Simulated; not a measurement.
With plane-wave PAW LDA, Si$_{2}$Mo in the MoSi2 or CaC2 type structure (I4/mmm) relaxes to a = 3.174 Å, c = 7.778 Å. Against the elements it lies at -0.59 eV/atom, with no fitted shifts.

Electronic character: metallic (no gap).

An equation-of-state fit gives a bulk modulus of 2250 kbar. The highest mode at Γ lies at 439 cm⁻¹.

Measured, for comparison: a (Å) 3.205 [temperature not stated; as given in Orest Pavlosiuk, Przemysław Wojciech Swatek, Jian-Ping Wang et al., Physical review. B. (2022), arXiv:2202.05362] against 3.174; c (Å) 7.845 [temperature not stated; as given in Orest Pavlosiuk, Przemysław Wojciech Swatek, Jian-Ping Wang et al., Physical review. B. (2022), arXiv:2202.05362] against 7.778; ΔH_f (eV/atom) -0.50 [room temperature; 298 K; as given in Amanda Wang, Ryan Kingsbury, Matthew McDermott et al., Scientific Reports (2021), doi:10.1038/s41598-021-94550-5] against -0.59. The calculation is for a static lattice.

The cell was relaxed with LDA under the symmetry of its start. No spin polarisation was allowed. As this level gives no gap, phonon frequencies hold no LO–TO term and depend on the k-mesh and smearing (Fermi–Dirac, 0.1 eV here). The references are the lowest solids computed at this level, not always the standard phases. Scalar-relativistic: spin–orbit coupling is off unless named, which matters more the heavier the elements.

Potentials: the earlier of the program's two PAW sets. The files were generated under PBE; for other functionals the program regenerates the frozen cores, and for LDA and PBEsol the local potential too.
